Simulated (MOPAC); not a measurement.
# AM1 run of C5H6 (cyclopentadiene), part 2 of 2

MOPAC 23.2.5. The steps go on from the part before.

### Step 3. The doublet cation: a structure relaxation at AM1

mol.mop reads:

```
AM1 DISP DOUBLET GNORM=0.05 CHARGE=1 CYCLES=300 THREADS=1 AUX(PRECISION=6)
optimise of C5H6

C -1.200458 1 0.436371 1 -0.262868 1
C -0.726207 1 0.007686 1 0.936785 1
C 0.715463 1 -0.413019 1 0.787581 1
C 0.989622 1 -0.159580 1 -0.674704 1
C -0.130297 1 0.332036 1 -1.267955 1
H -2.198124 1 0.805685 1 -0.496038 1
H -1.247481 1 -0.049156 1 1.889674 1
H 0.851754 1 -1.492669 1 1.044753 1
H 1.386564 1 0.200382 1 1.438501 1
H 1.959869 1 -0.361813 1 -1.122685 1
H -0.266616 1 0.617346 1 -2.310120 1
```

Command:

```
mopac mol.mop
```

mol.out:

```text
MOPAC v23.2.5
AM1 CALCULATION RESULTS

 *  AM1        - The AM1 Hamiltonian to be used
 *  DOUBLET    - SPIN STATE DEFINED AS A DOUBLET
 *
 *
 *
 *                 CHARGE ON SYSTEM = +1
 *
 *
 *
 *  THREADS=1  - MULTI-THREADING NOT USED
 *  CYCLES=    - DO A MAXIMUM OF 300 STEPS
 *  GNORM      - EXIT WHEN GRADIENT NORM DROPS BELOW 0.050
 *  AUX        - OUTPUT AUXILIARY INFORMATION
 *  DISP       - PRINT DISPERSION AND HYDROGEN BOND ENERGIES
AM1 DISP DOUBLET GNORM=0.05 CHARGE=1 CYCLES=300 THREADS=1 AUX(PRECISION=6)
 optimise of C5H6

   ATOM   CHEMICAL          X               Y               Z
  NUMBER   SYMBOL      (ANGSTROMS)     (ANGSTROMS)     (ANGSTROMS)

     1       C         -1.20045800  *   0.43637100  *  -0.26286800  *
     2       C         -0.72620700  *   0.00768600  *   0.93678500  *
     3       C          0.71546300  *  -0.41301900  *   0.78758100  *
     4       C          0.98962200  *  -0.15958000  *  -0.67470400  *
     5       C         -0.13029700  *   0.33203600  *  -1.26795500  *
     6       H         -2.19812400  *   0.80568500  *  -0.49603800  *
     7       H         -1.24748100  *  -0.04915600  *   1.88967400  *
     8       H          0.85175400  *  -1.49266900  *   1.04475300  *
     9       H          1.38656400  *   0.20038200  *   1.43850100  *
    10       H          1.95986900  *  -0.36181300  *  -1.12268500  *
    11       H         -0.26661600  *   0.61734600  *  -2.31012000  *

          CARTESIAN COORDINATES

    NO.       ATOM           X           Y           Z

     1         C         -1.2005      0.4364     -0.2629
     2         C         -0.7262      0.0077      0.9368
     3         C          0.7155     -0.4130      0.7876
     4         C          0.9896     -0.1596     -0.6747
     5         C         -0.1303      0.3320     -1.2680
     6         H         -2.1981      0.8057     -0.4960
     7         H         -1.2475     -0.0492      1.8897
     8         H          0.8518     -1.4927      1.0448
     9         H          1.3866      0.2004      1.4385
    10         H          1.9599     -0.3618     -1.1227
    11         H         -0.2666      0.6173     -2.3101

           Empirical Formula: C5 H6  =    11 atoms

      MOLECULAR POINT GROUP   :   Cs

 DOUBLET STATE CALCULATION

          UHF CALCULATION, NO. OF ALPHA ELECTRONS =   13
                           NO. OF BETA  ELECTRONS =   12

          Geometry optimization using EF

          DIAGONAL MATRIX USED AS START HESSIAN

 CYCLE:     1 TIME:   0.008 TIME LEFT:  2.00D  GRAD.:   169.043 HEAT:  236.7939
 CYCLE:     2 TIME:   0.008 TIME LEFT:  2.00D  GRAD.:   100.138 HEAT:  233.0383
 CYCLE:     3 TIME:   0.012 TIME LEFT:  2.00D  GRAD.:    53.294 HEAT:  231.5406
 CYCLE:     4 TIME:   0.008 TIME LEFT:  2.00D  GRAD.:    30.348 HEAT:  231.0196
 CYCLE:     5 TIME:   0.004 TIME LEFT:  2.00D  GRAD.:    22.501 HEAT:  230.9070
 CYCLE:     6 TIME:   0.008 TIME LEFT:  2.00D  GRAD.:    22.634 HEAT:  230.8841
 CYCLE:     7 TIME:   0.004 TIME LEFT:  2.00D  GRAD.:    11.993 HEAT:  230.7969
 CYCLE:     8 TIME:   0.008 TIME LEFT:  2.00D  GRAD.:     8.687 HEAT:  230.7649
 CYCLE:     9 TIME:   0.004 TIME LEFT:  2.00D  GRAD.:     4.297 HEAT:  230.7491
 CYCLE:    10 TIME:   0.008 TIME LEFT:  2.00D  GRAD.:     5.216 HEAT:  230.7423
 CYCLE:    11 TIME:   0.004 TIME LEFT:  2.00D  GRAD.:     2.334 HEAT:  230.7309
 CYCLE:    12 TIME:   0.004 TIME LEFT:  2.00D  GRAD.:     2.701 HEAT:  230.7281
 CYCLE:    13 TIME:   0.004 TIME LEFT:  2.00D  GRAD.:     1.647 HEAT:  230.7255
 CYCLE:    14 TIME:   0.004 TIME LEFT:  2.00D  GRAD.:     1.612 HEAT:  230.7249
 CYCLE:    15 TIME:   0.004 TIME LEFT:  2.00D  GRAD.:     1.053 HEAT:  230.7241
 CYCLE:    16 TIME:   0.004 TIME LEFT:  2.00D  GRAD.:     0.841 HEAT:  230.7239
 CYCLE:    17 TIME:   0.004 TIME LEFT:  2.00D  GRAD.:     0.224 HEAT:  230.7237
 CYCLE:    18 TIME:   0.004 TIME LEFT:  2.00D  GRAD.:     0.290 HEAT:  230.7237
 CYCLE:    19 TIME:   0.004 TIME LEFT:  2.00D  GRAD.:     0.164 HEAT:  230.7236
 CYCLE:    20 TIME:   0.004 TIME LEFT:  2.00D  GRAD.:     0.072 HEAT:  230.7236
 CYCLE:    21 TIME:   0.004 TIME LEFT:  2.00D  GRAD.:     0.047 HEAT:  230.7236

     GRADIENT =  0.04701 IS LESS THAN CUTOFF =  0.05000

 -------------------------------------------------------------------------------
 AM1 DISP DOUBLET GNORM=0.05 CHARGE=1 CYCLES=300 THREADS=1 AUX(PRECISION=6)
 optimise of C5H6

     GEOMETRY OPTIMISED USING EIGENVECTOR FOLLOWING (EF).
     SCF FIELD WAS ACHIEVED

                              AM1 CALCULATION

          FINAL HEAT OF FORMATION =        230.72362 KCAL/MOL =     965.34763 KJ/MOL

          TOTAL ENERGY            =     -16443.57746 KCAL/MOL = ELECTRONIC ENERGY + CORE-CORE REPULSION
          ENERGY OF ATOMS         =      16674.30108 KCAL/MOL
                              SUM =        230.72362 KCAL/MOL
          DISPERSION ENERGY       =          0.00000 KCAL/MOL
                              SUM =        230.72362 KCAL/MOL = FINAL HEAT OF FORMATION

          TOTAL ENERGY            =       -713.06101 EV
          ELECTRONIC ENERGY       =      -2577.85859 EV
          CORE-CORE REPULSION     =       1864.79759 EV
          COSMO AREA              =        109.09 SQUARE ANGSTROMS
          COSMO VOLUME            =         95.68 CUBIC ANGSTROMS

          GRADIENT NORM           =          0.04701          =       0.01418 PER ATOM
          IONIZATION POTENTIAL    =         15.746595 EV
          ALPHA SOMO LUMO (EV)    =        -15.747 -6.757
          BETA  SOMO LUMO (EV)    =        -16.671 -7.732
          NO. OF ALPHA ELECTRONS  =         13
          NO. OF BETA  ELECTRONS  =         12
          MOLECULAR WEIGHT        =         66.1024         POINT GROUP:  C2v

          MOLECULAR DIMENSIONS (Angstroms)

            Atom       Atom       Distance
            H    10    H     7     4.43560
            H    11    H     9     3.94720
            H     8    H     6     1.75922

          SCF CALCULATIONS        =         28

          WALL-CLOCK TIME         =      0.125 SECONDS
          COMPUTATION TIME        =      0.107 SECONDS

   ATOM   CHEMICAL          X               Y               Z
  NUMBER   SYMBOL      (ANGSTROMS)     (ANGSTROMS)     (ANGSTROMS)

     1       C         -1.19937156  *   0.44621883  *  -0.30649585  *
     2       C         -0.70727238  *  -0.00074540  *   0.94840551  *
     3       C          0.72227954  *  -0.41702502  *   0.79528959  *
     4       C          0.99920067  *  -0.16706494  *  -0.65429903  *
     5       C         -0.17270528  *   0.34595398  *  -1.27083975  *
     6       H         -2.21846209  *   0.81173352  *  -0.49575305  *
     7       H         -1.25946631  *  -0.04604691  *   1.89447551  *
     8       H          0.87565409  *  -1.50067004  *   1.07100993  *
     9       H          1.40779324  *   0.18114668  *   1.46314819  *
    10       H          1.96570808  *  -0.36045514  *  -1.13437180  *
    11       H         -0.26457613  *   0.62079900  *  -2.33102376  *

                             CARTESIAN COORDINATES

   1    C       -1.199371556     0.446218828    -0.306495853
   2    C       -0.707272379    -0.000745399     0.948405513
   3    C        0.722279541    -0.417025022     0.795289588
   4    C        0.999200674    -0.167064937    -0.654299028
   5    C       -0.172705283     0.345953980    -1.270839747
   6    H       -2.218462091     0.811733516    -0.495753054
   7    H       -1.259466314    -0.046046905     1.894475511
   8    H        0.875654092    -1.500670042     1.071009926
   9    H        1.407793240     0.181146678     1.463148191
  10    H        1.965708075    -0.360455143    -1.134371797
  11    H       -0.264576126     0.620798999    -2.331023763

           Empirical Formula: C5 H6  =    11 atoms

      MOLECULAR POINT GROUP   :   C2v

          ALPHA EIGENVALUES
 -45.48548 -35.24608 -35.11696 -26.74323 -25.74886 -23.19896 -20.84506 -19.32945
 -19.26980 -18.86009 -18.77640 -16.90841 -15.74659  -6.75657  -4.38878  -2.43430
  -2.34312  -2.11026  -2.03867  -1.28445  -1.12018  -1.09050  -0.85770  -0.74853
  -0.60115  -0.33954

           BETA EIGENVALUES
 -45.05872 -35.26811 -34.22735 -26.38639 -25.52506 -23.10162 -20.18208 -19.17531
 -19.14257 -18.83484 -18.64877 -16.67149  -7.73156  -5.21473  -3.73695  -2.17478
  -2.10062  -1.90415  -1.83973  -1.20174  -1.03844  -0.98971  -0.70188  -0.65315
  -0.52407  -0.30603

              NET ATOMIC CHARGES AND DIPOLE CONTRIBUTIONS

  ATOM NO.   TYPE          CHARGE      No. of ELECS.   s-Pop       p-Pop
    1          C          -0.059712        4.0597     1.25726     2.80245
    2          C           0.038841        3.9612     1.28908     2.67208
    3          C          -0.229437        4.2294     1.22518     3.00426
    4          C           0.038832        3.9612     1.28909     2.67208
    5          C          -0.059723        4.0597     1.25726     2.80247
    6          H           0.216619        0.7834     0.78338
    7          H           0.213313        0.7867     0.78669
    8          H           0.205673        0.7943     0.79433
    9          H           0.205658        0.7943     0.79434
   10          H           0.213309        0.7867     0.78669
   11          H           0.216625        0.7834     0.78337
 DIPOLE           X         Y         Z       TOTAL
 POINT-CHG.     0.323    -0.188     0.363     0.521
 HYBRID         0.002    -0.001     0.003     0.004
 SUM            0.325    -0.189     0.366     0.525

          ATOMIC ORBITAL ELECTRON POPULATIONS

     Atom    s        px        py        pz
    1  C   1.25726   1.01801   0.87340   0.91104
    2  C   1.28908   0.94690   0.73291   0.99227
    3  C   1.22518   0.95557   1.09086   0.95783
    4  C   1.28909   0.98787   0.73516   0.94905
    5  C   1.25726   0.90662   0.86715   1.02870
    6  H   0.78338
    7  H   0.78669
    8  H   0.79433
    9  H   0.79434
   10  H   0.78669
   11  H   0.78337

                    (SZ)    =    0.500000
                    (S**2)  =    0.824477

          ATOMIC ORBITAL SPIN POPULATIONS

    Atom   Total    s     px     py     pz
         Atomic
    1  C -0.0326 -0.004 -0.003 -0.009 -0.017
    2  C  0.5909  0.032  0.071  0.441  0.048
    3  C -0.0797 -0.008 -0.029 -0.014 -0.029
    4  C  0.5908  0.032  0.067  0.440  0.052
    5  C -0.0326 -0.004 -0.015 -0.009 -0.004
    6  H  0.0002  0.000
    7  H -0.0308 -0.031
    8  H  0.0122  0.012
    9  H  0.0122  0.012
   10  H -0.0308 -0.031
   11  H  0.0002  0.000

 *                    *
 * JOB ENDED NORMALLY *
 *                    *

 TOTAL JOB TIME:             0.13 SECONDS

 == MOPAC DONE ==
```

It took 0.16 s on 1 thread of Intel Xeon Platinum 8259CL at 2.50GHz (Skylake/Cascade Lake), shared host.

Step by step:

| step | energy from the first frame kept (eV) | largest force (eV/Å) |
| --- | --- | --- |
| 0 | 0.0000 | 4.2150 |
| 1 | -0.1629 | 2.8696 |
| 2 | -0.2278 | 1.2387 |
| 3 | -0.2504 | 0.8874 |
| 4 | -0.2553 | 0.7627 |
| 5 | -0.2563 | 0.6216 |
| 6 | -0.2601 | 0.2768 |
| 7 | -0.2614 | 0.2111 |
| 8 | -0.2621 | 0.1041 |
| 9 | -0.2624 | 0.1369 |
| 10 | -0.2629 | 0.0536 |
| 11 | -0.2630 | 0.0701 |
| 12 | -0.2631 | 0.0377 |
| 13 | -0.2632 | 0.0348 |
| 14 | -0.2632 | 0.0242 |
| 15 | -0.2632 | 0.0239 |
| 16 | -0.2632 | 0.0046 |
| 17 | -0.2632 | 0.0086 |
| 18 | -0.2632 | 0.0039 |
| 19 | -0.2632 | 0.0014 |
| 20 | -0.2632 | 0.0013 |

After the run. Bond lengths: C1–C2 1.420 Å, C2–C3 1.497 Å, C3–C4 1.497 Å, C1–C5 1.412 Å, C4–C5 1.420 Å, C1–H6 1.099 Å, C2–H7 1.096 Å, C3–H8 1.129 Å, C3–H9 1.129 Å, C4–H10 1.096 Å, C5–H11 1.099 Å. Some angles: C1–C2–C3 109.2°, C2–C1–C5 109.2°, C2–C3–C4 103.3°, C3–C4–C5 109.2°, C1–C5–C4 109.2°, C1–C2–H7 126.9°, C3–C2–H7 123.9°, C2–C1–H6 125.3°, C5–C1–H6 125.5°, C2–C3–H8 111.8°.

### Step 4. Results

What follows sums up all 2 parts.

Level: AM1.

```
                                                               quantity           value
                                    run 1, AM1: total energy at the end    -26.51323 Eh
                                              run 1, AM1: dipole moment          0.53 D
                                                run 1, AM1: HOMO energy        -9.08 eV
                                                run 1, AM1: LUMO energy         0.48 eV
                                              run 1, AM1: HOMO–LUMO gap         9.56 eV
                                          run 1, AM1: heat of formation   37.0 kcal/mol
                                doublet cation: total energy at the end    -26.20451 Eh
                             doublet cation: HOMO energy (over α and β)       -15.75 eV
                             doublet cation: LUMO energy (over α and β)        -7.73 eV
                                      doublet cation: heat of formation  230.7 kcal/mol
                                                   doublet cation: ⟨S²⟩           0.824
adiabatic ionisation energy (to the doublet cation, no zero-point term)        8.401 eV
```

What this shows: The adiabatic ionisation energy (to the doublet cation, no zero-point term) is 8.40 eV (811 kJ/mol). The optimisation (run 1, AM1) took 34 steps and changed the energy by -0.216 eV. Experiment gives 0.42 D for the dipole moment (NIST CCCBDB), so the computed value is 0.11 D (25 %) too high. The optimisation (doublet cation) took 20 steps and changed the energy by -0.263 eV.
